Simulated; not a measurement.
According to HSE06 in a plane-wave PAW code, BaTiO$_{3}$ in the tetragonal phase (P4mm; Ba on 1b, Ti on 1a, O on 2c, O on 1a) relaxes to a = 3.950 Å, c = 4.139 Å.

It is gapped at this level: 3.37 eV (indirect). The valence maximum lies at A and the conduction minimum at Γ. Gap from HSE06 with spin–orbit coupling: 3.37 eV (at the special points and the edges found without it).

An equation-of-state fit, with cell shape and atoms relaxed at each volume, gives a bulk modulus of 93.2 GPa. This is a rough, soft value: over the volumes run (0.91 to 1.09 of equilibrium) c stretches from 3.89 to 4.59 Å while a stays near 3.9 Å, so the tetragonal distortion changes strongly along the curve. Bader charges are Ba +1.59, Ti +2.37, O -1.34 to -1.28 e.

Measured, for comparison: gap (eV) 3.26 [optical gap; temperature not stated; as given in Jiangang He, Cesare Franchini, Journal of Physics Condensed Matter (2017), arXiv:1706.08159] against 3.37 (3.37 with spin–orbit coupling). The calculation is for a static lattice.

The HSE06 relaxation kept the symmetry of its start. The run is not spin-polarised. The hybrid was solved on a coarse mesh, the path and, where they were found, the r²SCAN edge points; its band edges are the extreme levels among these. Spin–orbit coupling is left out wherever it is not named.

Potentials: the earlier of the program's two PAW sets. The files were generated under PBE; for other functionals the program regenerates the frozen cores, and for LDA and PBEsol the local potential too.
